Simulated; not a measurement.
**AlH₄ (doublet): correlated methods under varied settings at distance H2–H3 = 0.846 Å**

Aim: run AlH₄ (doublet) at one geometry under a spread of methods and options, and see what each costs and gives.

Computed with an electronic-structure code, Gaussian basis. Level: the settings change from run to run.

27 further runs of the same task are left out: 8 for a known fault of the program, 4 for a mislabelled method, 10 that didn't finish, 5 set aside as unsound or not needed.

## (1) The geometry

The geometry derives from a PBE0/def2-TZVP stationary point (not a proven minimum). One bond is set to the value named and the two fragments are kept rigid.

5 atoms, charge 0, spin multiplicity 2.

Atoms are counted from 1 here; the program's logs count them from 0.

Bond lengths: Al1–H4 1.595 Å, Al1–H5 1.595 Å, H2–H3 0.846 Å. Angles: H4–Al1–H5 120.0°.

## (2) MRCISD+Q(relaxed)(3,3)/6-31G*

Contents of in.yaml:

```yaml
crystal:
  periodic: [false, false, false]
  atoms:
    - {symbol: Al, position_ang: [-0.057283, 0.000183, -0.132669]}
    - {symbol: H, position_ang: [0.451306, 0.001838, 1.985871]}
    - {symbol: H, position_ang: [-0.393989, -0.009982, 1.953437]}
    - {symbol: H, position_ang: [0.735885, 1.383346, -0.188698]}
    - {symbol: H, position_ang: [0.740196, -1.380093, -0.199191]}
basis:
  gaussian: {orbitals: "6-31G*"}
magnetization: {spin_polarized: false, initial_magnetization: 1}
correlation: {method: fic_mrcisd_q_relaxed, electrons: all, active_space: {window: {electrons: 3, orbitals: 3}, states: [{multiplicity: 2, weights: [0.5, 1]}], root: 1}}
```

Launch:

```sh
$ dft run in.yaml --threads 1 --pin off --events-out ev --progress --plain --max-ram 2393MiB
```

What it wrote:

```text
Functional definition: HF
  name "HF"
  cite "Fock, Z. Phys. 61, 126 (1930) doi:10.1007/BF01340294"
  parent pbe
[...]
516 factors; integrals over basis functions are off by at most 1.7e-7 eV
[...]
mean field -6642.92931985 eV, -244.1231497652 hartree, gradient 1.5e-6 eV, S^2 0.750000; 0 other end points of the search recorded, 0 dependent functions left out
reference -6642.92931985 eV, -244.1231497652 hartree; 9, 8 occupied and 18, 19 virtual orbitals, 516 factors
state -6642.94406395 eV, -244.1236916011 hartree
state -6639.67604850 eV, -244.0035942484 hartree
contracted CI cycle   1: correlation -0.00000000 eV, -0.0000000000 hartree, residual 1.25e1 eV
contracted CI cycle   2: correlation -2.35017728 eV, -0.0863674220 hartree, residual 2.57e0 eV
contracted CI cycle   3: correlation -2.44877544 eV, -0.0899908376 hartree, residual 6.36e-1 eV
contracted CI cycle   4: correlation -2.45744958 eV, -0.0903096064 hartree, residual 2.05e-1 eV
contracted CI cycle   5: correlation -2.45827497 eV, -0.0903399387 hartree, residual 6.15e-2 eV
contracted CI cycle   6: correlation -2.45834853 eV, -0.0903426423 hartree, residual 1.84e-2 eV
contracted CI cycle   7: correlation -2.45835520 eV, -0.0903428872 hartree, residual 5.09e-3 eV
contracted CI cycle   8: correlation -2.45835581 eV, -0.0903429096 hartree, residual 1.67e-3 eV
state -6642.94406395 eV, -244.1236916011 hartree; corrected -6645.55023479 eV, -244.2194666126 hartree
contracted CI cycle   1: correlation 0.00000000 eV, 0.0000000000 hartree, residual 1.26e1 eV
contracted CI cycle   2: correlation -2.50875982 eV, -0.0921952229 hartree, residual 2.69e0 eV
contracted CI cycle   3: correlation -2.62729785 eV, -0.0965514151 hartree, residual 8.64e-1 eV
contracted CI cycle   4: correlation -2.64540345 eV, -0.0972167837 hartree, residual 3.58e-1 eV
contracted CI cycle   5: correlation -2.63920526 eV, -0.0969890044 hartree, residual 4.93e-1 eV
contracted CI cycle   6: correlation -2.64259769 eV, -0.0971136740 hartree, residual 1.81e-1 eV
contracted CI cycle   7: correlation -2.64333417 eV, -0.0971407391 hartree, residual 7.62e-2 eV
contracted CI cycle   8: correlation -2.64344412 eV, -0.0971447797 hartree, residual 2.59e-2 eV
contracted CI cycle   9: correlation -2.64346576 eV, -0.0971455748 hartree, residual 2.31e-2 eV
contracted CI cycle  10: correlation -2.64346873 eV, -0.0971456839 hartree, residual 5.21e-2 eV
contracted CI cycle  11: correlation -2.64345988 eV, -0.0971453586 hartree, residual 6.34e-3 eV
contracted CI cycle  12: correlation -2.64346081 eV, -0.0971453931 hartree, residual 2.55e-3 eV
contracted CI cycle  13: correlation -2.64346093 eV, -0.0971453975 hartree, residual 7.93e-4 eV
state -6639.67604850 eV, -244.0035942484 hartree; corrected -6642.51119656 eV, -244.1077840179 hartree
Total energy: -6642.51119656 eV, -244.1077840179 hartree
```

Run time: 0.81 s. Hardware: 1 thread of Arm Neoverse V1, shared host.

From the report: 9 determinants; active occupations (of the averaged states) 1.98, 0.67, 0.35.

## (3) CASSCF(13,8)/6-31G

Edit in.yaml of step 2 so:

```diff
@@ -9,4 +9,5 @@
 basis:
-  gaussian: {orbitals: "6-31G*"}
+  gaussian: {orbitals: 6-31G}
 magnetization: {spin_polarized: false, initial_magnetization: 1}
-correlation: {method: fic_mrcisd_q_relaxed, electrons: all, active_space: {window: {electrons: 3, orbitals: 3}, states: [{multiplicity: 2, weights: [0.5, 1]}], root: 1}}
+correlation: {active_space: {window: {electrons: 13, orbitals: 8}}}
+scf: {lower_state_search: light}
```

Same command.

What it wrote:

```text
Functional definition: HF
  name "HF"
  cite "Fock, Z. Phys. 61, 126 (1930) doi:10.1007/BF01340294"
  parent pbe
  exchange = exact_x
  correlation = 0
266 factors; integrals over basis functions are off by at most 9.8e-4 eV
mean field evaluation 1: about -6641.6801 eV, gradient 8.3e0 eV
mean field evaluation 2: about -6641.6823 eV, gradient 8.3e0 eV
mean field evaluation 4: about -6642.3172 eV, gradient 2.7e-1 eV
mean field evaluation 8: about -6642.3184 eV, gradient 1.2e-3 eV
mean field -6642.31839380 eV, -244.1006986471 hartree, gradient 7.7e-6 eV, S^2 0.750000; 0 other end points of the search recorded, 0 dependent functions left out
reference -6642.31839380 eV, -244.1006986471 hartree; 9, 8 occupied and 12, 13 virtual orbitals, 266 factors
state -6642.91658703 eV, -244.1226818429 hartree
Total energy: -6642.91658703 eV, -244.1226818429 hartree
```

Run time: 0.42 s. Hardware: 1 thread of Arm Neoverse V1, shared host.

From the report: 224 determinants; active occupations 2.00, 2.00, 2.00, 2.00, 2.00, 1.97, 1.00, 0.03.

## (4) CCSD on ROHF/6-31G

Edit in.yaml of step 3 so:

```diff
@@ -11,3 +11,3 @@
 magnetization: {spin_polarized: false, initial_magnetization: 1}
-correlation: {active_space: {window: {electrons: 13, orbitals: 8}}}
-scf: {lower_state_search: light}
+correlation: {method: ccsd, electrons: outside_noble_gas}
+output: {forces: true}
```

Launched as before.

What it wrote (excerpt; [...] marks lines left out):

```text
Functional definition: HF
  name "HF"
  cite "Fock, Z. Phys. 61, 126 (1930) doi:10.1007/BF01340294"
  parent pbe
[...]
266 factors; integrals over basis functions are off by at most 9.8e-4 eV
[...]
mean field -6642.31839380 eV, -244.1006986471 hartree, gradient 7.7e-6 eV, S^2 0.750000; 1 other end points of the search recorded, 0 dependent functions left out
determinant -6642.31839380 eV, -244.1006986471 hartree, with singles and doubles -6644.30138902 eV, -244.1735723771 hartree
determinant -6639.01418539 eV, -243.9792712275 hartree, with singles and doubles -6641.28196954 eV, -244.0626107578 hartree
5 core orbitals not correlated: weight in the atoms' cores, before any rotation towards them, 1.000 or more for the frozen orbitals, at most 0.000 for the correlated occupied ones
reference -6642.31839380 eV, -244.1006986471 hartree; 4, 3 occupied and 12, 13 virtual orbitals, 266 factors
second order -1.36644328 eV of doubles, -0.00695636 eV of singles
cycle   1  -1.98300257 eV  change   -7.4e-6 eV  update   2.0e-4
[...]
cycle   7  -1.98301946 eV  change    8.7e-7 eV  update   9.8e-7
[...]
Total energy: -6644.30141326 eV, -244.1735732681 hartree
Atom 0 at    -0.057283     0.000183    -0.132669 Å, force    -0.443787     0.000053    -0.535451 eV/Å
Atom 1 at     0.451306     0.001838     1.985871 Å, force    -2.140090    -0.031619     0.217527 eV/Å
Atom 2 at    -0.393989    -0.009982     1.953437 Å, force     2.178314     0.030167     0.333922 eV/Å
Atom 3 at     0.735885     1.383346    -0.188698 Å, force     0.202155     0.395660    -0.006891 eV/Å
Atom 4 at     0.740196    -1.380093    -0.199191 Å, force     0.203407    -0.394261    -0.009107 eV/Å
Dipole moment:    -0.112955    -0.000635     0.211100 e Å
```

Wall time 0.45 s (1 thread of Arm Neoverse V1, shared host).

From the report: correlation -1.9830 eV; T1 0.014; largest double amplitude 0.06.

## (5) CCSD on ROHF/6-31G

Edit in.yaml of step 4 so:

```diff
@@ -11,3 +11,5 @@
 magnetization: {spin_polarized: false, initial_magnetization: 1}
-correlation: {method: ccsd, electrons: outside_noble_gas}
+hamiltonian: {pseudopotentials: {relativity: scalar}}
+correlation: {method: ccsd, electrons: all}
+scf: {lower_state_search: full}
 output: {forces: true}
```

Same command.

What it wrote (excerpt; [...] marks lines left out):

```text
Functional definition: HF
  name "HF"
  cite "Fock, Z. Phys. 61, 126 (1930) doi:10.1007/BF01340294"
  parent pbe
[...]
266 factors; integrals over basis functions are off by at most 9.8e-4 eV
[...]
mean field -6653.10317747 eV, -244.4970321368 hartree, gradient 7.7e-6 eV, S^2 0.750000; 4 other end points of the search recorded, 0 dependent functions left out
determinant -6653.10317747 eV, -244.4970321368 hartree, with singles and doubles -6655.16858617 eV, -244.5729345065 hartree
determinant -6649.79646967 eV, -244.3755128664 hartree, with singles and doubles -6652.14596295 eV, -244.4618551520 hartree
reference -6653.10317747 eV, -244.4970321368 hartree; 9, 8 occupied and 12, 13 virtual orbitals, 266 factors
second order -1.45220075 eV of doubles, -0.00711070 eV of singles
cycle   1  -2.06540450 eV  change    4.2e-6 eV  update   2.1e-4
[...]
cycle   7  -2.06540849 eV  change    1.1e-6 eV  update   9.7e-7
[...]
Total energy: -6655.16858597 eV, -244.5729344990 hartree
Relativity: scalar
Atom 0 at    -0.057283     0.000183    -0.132669 Å, force    -0.437463     0.000080    -0.537381 eV/Å
Atom 1 at     0.451306     0.001838     1.985871 Å, force    -2.141046    -0.031631     0.217779 eV/Å
Atom 2 at    -0.393989    -0.009982     1.953437 Å, force     2.180315     0.030186     0.332917 eV/Å
Atom 3 at     0.735885     1.383346    -0.188698 Å, force     0.198481     0.387753    -0.005579 eV/Å
Atom 4 at     0.740196    -1.380093    -0.199191 Å, force     0.199713    -0.386388    -0.007736 eV/Å
Dipole moment:    -0.112944    -0.000633     0.210311 e Å
```

Run time: 0.81 s. Hardware: 1 thread of Arm Neoverse V1, shared host.

From the report: correlation -2.0654 eV; T1 0.009; largest double amplitude 0.06.

## (6) CCSDT(Q) on ROHF/6-31G

Edit in.yaml of step 5 so:

```diff
@@ -11,5 +11,3 @@
 magnetization: {spin_polarized: false, initial_magnetization: 1}
-hamiltonian: {pseudopotentials: {relativity: scalar}}
-correlation: {method: ccsd, electrons: all}
-scf: {lower_state_search: full}
-output: {forces: true}
+hamiltonian: {pseudopotentials: {relativity: none}}
+correlation: {method: ccsdt_q, electrons: all}
```

The command is unchanged.

What it wrote (excerpt; [...] marks lines left out):

```text
Functional definition: HF
  name "HF"
  cite "Fock, Z. Phys. 61, 126 (1930) doi:10.1007/BF01340294"
  parent pbe
[...]
466 factors; integrals over basis functions are off by at most 1.0e-7 eV
[...]
mean field -6642.31849786 eV, -244.1007024711 hartree, gradient 8.1e-6 eV, S^2 0.750000; 1 other end points of the search recorded, 0 dependent functions left out
determinant -6642.31849786 eV, -244.1007024711 hartree, with singles and doubles -6644.38384883 eV, -244.1766027193 hartree
determinant -6639.01429698 eV, -243.9792753284 hartree, with singles and doubles -6641.36274652 eV, -244.0655792572 hartree
reference -6642.31849786 eV, -244.1007024711 hartree; 9, 8 occupied and 12, 13 virtual orbitals, 466 factors
second order -1.45297416 eV of doubles, -0.00708022 eV of singles
cycle   1  -1.84843994 eV  change   -3.9e-1 eV  update   5.6e-2
[...]
cycle  12  -2.09530782 eV  change   -1.7e-6 eV  update   1.4e-6
perturbative correction -0.00037583 eV, -0.0000138115 hartree
Total energy: -6644.41418151 eV, -244.1777174248 hartree
```

Wall time 6 s (1 thread of Arm Neoverse V1, shared host).

From the report: correlation -2.0957 eV; T1 0.009; largest double amplitude 0.06.

## (7) The runs in one table

Where basis and cores are those of an earlier FCI/6-31G run (-6644.3296 eV), and the state is the same kind, the miss against it is given.

| level | correlated | functions | energy (eV) | from FCI (meV) | time |
| --- | --- | --- | --- | --- | --- |
| MRCISD+Q(relaxed)(3,3)/6-31G* (excited root 1 of an average) | all | 27 | -6642.5112 |  | 0.81 s |
| CASSCF(13,8)/6-31G |  | 21 | -6642.9166 | 1413.0 | 0.42 s |
| CCSD on ROHF/6-31G | outside noble gas | 21 | -6644.3014 | 28.1 | 0.45 s |
| CCSD on ROHF/6-31G (relativity set) | all | 21 | -6655.1686 |  | 0.81 s |
| CCSDT(Q) on ROHF/6-31G | all | 21 | -6644.4142 |  | 6 s |

## (8) Outcome

| quantity | value |
| --- | --- |
| runs | 5 |
| quickest | CASSCF(13,8)/6-31G, 0.42 s |
| slowest | CCSDT(Q) on ROHF/6-31G, 6 s |

**Reading.** Total energies in different bases, with other cores or another treatment of relativity can't be set against each other. CCSDT(Q) on ROHF/6-31G took 14 times as long as CASSCF(13,8)/6-31G; the jobs differ in more than the method. Hartree-Fock, CASSCF and CASCI lack dynamic correlation by design.
